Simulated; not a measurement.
# Corundum Cr2O3: properties by level of theory

Reference values: band gap 3.3 ± 0.1 eV (measured, temperature not stated, not corrected to a static lattice, middle of the range; as tabulated in Medasani et al. (2019), arXiv:1904.04625); magnetic moment 2.48 μB (measured, temperature not stated, site moment of the metal atom, spin plus orbital, antiferromagnet, sources range from 2.44 to 2.76; as tabulated in Tran et al. (2020), arXiv:2004.04543).

```csv
level (code),band gap (eV),magnetic moment (μB)
PBEsol,1.47,2.11
r²SCAN,(withheld),2.35
HSE06,(withheld),2.42
```

Question: What belongs in the gaps?

Answer: 
- r²SCAN, band gap (eV): 2.57
- HSE06, band gap (eV): 4.49

Computed values are for a static lattice. Spin-polarised runs: PBEsol (opposed moments), r²SCAN (opposed moments), HSE06 (opposed moments). Band gaps are at the measured cell (atoms relaxed with PBEsol), magnetic moments at each level's own relaxed cell. Cutoffs and k meshes differ between the levels. The program's density-functional and Hartree–Fock values are scalar-relativistic unless marked +SOC, with PAW data made under PBE.

The program's density-functional and Hartree–Fock values are scalar-relativistic unless marked +SOC, with PAW data made under PBE.

Unless a cell is named, each level is at its own relaxed cell.

Computed values are for the static lattice.
